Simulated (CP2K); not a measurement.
# SiH3Cl (chlorosilane): a first try and a second

Wanted: the energy of SiH3Cl (chlorosilane), PM6.

Program for the calculation: CP2K 2026.2.

1 further run of the same task is left out (set aside as unsound or not needed).

**Experimental background.**

NIST CCCBDB quotes, for the gas: dipole moment 1.31 D.

How close the calculation comes is told below.

## (1) The molecule

SiH3Cl has 5 atoms, charge 0, and is taken as a singlet. As SMILES, `[SiH3]Cl`. The coordinates come from a PBE0-D4/def2-TZVP relaxation.

Bond lengths: Si1–Cl2 2.054 Å, Si1–H3 1.481 Å, Si1–H4 1.481 Å, Si1–H5 1.481 Å. Angles: Cl2–Si1–H3 108.5°, Cl2–Si1–H4 108.5°, Cl2–Si1–H5 108.5°, H3–Si1–H4 110.4°, H3–Si1–H5 110.4°, H4–Si1–H5 110.4°.

## (2) The input as first written

Input file qs.inp:

```
&GLOBAL
    PROJECT_NAME qs
    RUN_TYPE ENERGY
    PRINT_LEVEL MEDIUM
&END

&FORCE_EVAL
    METHOD QUICKSTEP
    &DFT
        CHARGE -2
        &QS
            METHOD PM6
            EPS_DEFAULT 1.0E-10
            &SE
                &COULOMB
                    CUTOFF [angstrom] 50
                    RC_RANGE [angstrom] 0
                &END
                &EXCHANGE
                    CUTOFF [angstrom] 50
                    RC_RANGE [angstrom] 0
                &END
            &END
        &END
        &POISSON
            PERIODIC NONE
            POISSON_SOLVER ANALYTIC
        &END
        &SCF
            SCF_GUESS ATOMIC
            EPS_SCF 1.0E-06
            MAX_SCF 86
            ADDED_MOS 8
            &DIAGONALIZATION
                ALGORITHM STANDARD
            &END
            &MIXING
                METHOD DIRECT_P_MIXING
                ALPHA 0.4
            &END
        &END
        &PRINT
            &MOMENTS
                PERIODIC F
                REFERENCE COM
                MAX_MOMENT 1
            &END
            &MO ON
                ENERGIES T
                OCCUPATION_NUMBERS T
                NDIGITS 6
                &EACH
                    QS_SCF 0
                &END
                ADD_LAST NUMERIC
            &END
            &HIRSHFELD OFF
            &END
        &END
    &END
    &SUBSYS
        &CELL
            ABC 12.8 12.1 12.4
            PERIODIC NONE
        &END
        &COORD
            SCALED T
            Si   0.45658594   0.46394628   0.50701613
            Cl   0.60895312   0.41997107   0.53611290
            H    0.39104688   0.42205372   0.59653226
            H    0.42356250   0.41400413   0.40346774
            H    0.45042969   0.58599587   0.50106452
        &END
    &END
&END
```

Command:

```
$ OMP_NUM_THREADS=1 cp2k.psmp qs.inp > qs.out
```

Log:

```text
CP2K| version string:                                       CP2K version 2026.2
[...]
 GLOBAL| Method name                                                        CP2K
[...]
 GLOBAL| Run type                                                         ENERGY
[...]
                             - Atoms:                                          5
[...]
                             - Spherical basis functions:                     21
[...]
 Number of electrons:                                                         16
[...]
     1 P_Mix/Diag. 0.40E+00    0.0     0.91350627        -9.5981052795 -9.60E+00
[...]
    17 DIIS/Diag.  0.13E-06    0.0     0.00000017       -13.4347699357 -3.46E-12
  *** SCF run converged in    17 steps ***
  Core-core repulsion energy [eV]:                            338.92265964956778
  Core Hamiltonian energy [eV]:                              -619.03085435493949
  Two-electron integral energy [eV]:                         -170.94097408093003
  Electronic energy [eV]:                                    -704.50134139540444
  Total energy [eV]:                                         -365.57868174583666
  Atomic reference energy [eV]:                               367.81394680862496
  Heat of formation [kcal/mol]:                                51.54644098141683
[...]
 SE_DIPOLE| Moment [Debye]         -4.56846678       1.24643703      -0.84523549
 SE_DIPOLE| Derivative [a.u.]       0.00000000       0.00000000       0.00000000
 ENERGY| Total FORCE_EVAL ( QS ) energy [hartree]            -13.434769935736082
[...]
```

Run time: 0.86 s. Hardware: 1 thread of Intel Xeon 6975P-C (Granite Rapids), shared host; peak memory 0.19 GiB.

## (3) Diagnosis

It ran to the end. The result can't be trusted all the same.

The fault: the charge typed isn't that of the species meant. To mend it: charge 0 in place of -2.

## (4) Second attempt

Input file calc.inp:

```
&GLOBAL
    PROJECT_NAME calc
    RUN_TYPE ENERGY
    PRINT_LEVEL MEDIUM
&END
&FORCE_EVAL
    METHOD Quickstep
    &DFT
        &QS
            METHOD PM6
            EPS_DEFAULT 1.0E-10
            &SE
                &COULOMB
                    CUTOFF [angstrom] 50
                    RC_RANGE [angstrom] 0
                &END
                &EXCHANGE
                    CUTOFF [angstrom] 50
                    RC_RANGE [angstrom] 0
                &END
            &END
        &END
        &POISSON
            PERIODIC NONE
            POISSON_SOLVER ANALYTIC
        &END
        ! self-consistent field
        &SCF
            SCF_GUESS ATOMIC
            EPS_SCF 1.0E-06
            MAX_SCF 80
            ADDED_MOS 8
            &DIAGONALIZATION
                ALGORITHM STANDARD
            &END
            &MIXING
                METHOD DIRECT_P_MIXING
                ALPHA 0.4
            &END
        &END
        &PRINT
            &MOMENTS
                PERIODIC F
                REFERENCE COM
                MAX_MOMENT 1
            &END
            &MO ON
                ENERGIES T
                OCCUPATION_NUMBERS T
                NDIGITS 6
                &EACH
                    QS_SCF 0
                &END
                ADD_LAST NUMERIC
            &END
            &HIRSHFELD OFF
            &END
        &END
    &END
    &SUBSYS
        &CELL
            ABC 12.8 12.1 12.4
            PERIODIC NONE
        &END
        &COORD
            SCALED T
            Si   0.45658594   0.46394628   0.50701613
            Cl   0.60895312   0.41997107   0.53611290
            H    0.39104688   0.42205372   0.59653226
            H    0.42356250   0.41400413   0.40346774
            H    0.45042969   0.58599587   0.50106452
        &END
    &END
&END
```

Command:

```
$ OMP_NUM_THREADS=1 cp2k.psmp -i calc.inp > calc.out 2>&1
```

Log:

```text
CP2K| version string:                                       CP2K version 2026.2
[...]
 GLOBAL| Method name                                                        CP2K
[...]
 GLOBAL| Run type                                                         ENERGY
[...]
                             - Atoms:                                          5
[...]
                             - Spherical basis functions:                     21
[...]
 Number of electrons:                                                         14
[...]
     1 P_Mix/Diag. 0.40E+00    0.0     0.77987678       -11.4765707810 -1.15E+01
[...]
    16 DIIS/Diag.  0.18E-06    0.0     0.00000017       -13.5663573125 -4.91E-12
  *** SCF run converged in    16 steps ***
  Core-core repulsion energy [eV]:                            338.92265964956778
  Core Hamiltonian energy [eV]:                              -564.70510533945560
  Two-electron integral energy [eV]:                         -286.75382135351310
  Electronic energy [eV]:                                    -708.08201601621215
  Total energy [eV]:                                         -369.15935636664443
  Atomic reference energy [eV]:                               367.81394680862496
  Heat of formation [kcal/mol]:                               -31.02588392437695
[...]
 SE_DIPOLE| Moment [Debye]          1.37187271      -0.37439736       0.25392019
 SE_DIPOLE| Derivative [a.u.]       0.00000000       0.00000000       0.00000000
 ENERGY| Total FORCE_EVAL ( QS ) energy [hartree]            -13.566357312537024
[...]
```

Run time: 0.9 s. Hardware: 1 thread of Intel Xeon 6975P-C (Granite Rapids), shared host; peak memory 0.19 GiB.

## (5) Results

Level: PM6.

| quantity | value |
| --- | --- |
| total energy | -13.56636 Eh |
| dipole moment | 1.44 D |
| HOMO energy | -11.10 eV |
| LUMO energy | -0.79 eV |
| HOMO–LUMO gap | 10.32 eV |
| heat of formation | -31.0 kcal/mol |

Experiment gives 1.31 D for the dipole moment (NIST CCCBDB), so the computed value is 0.13 D (10 %) too high.
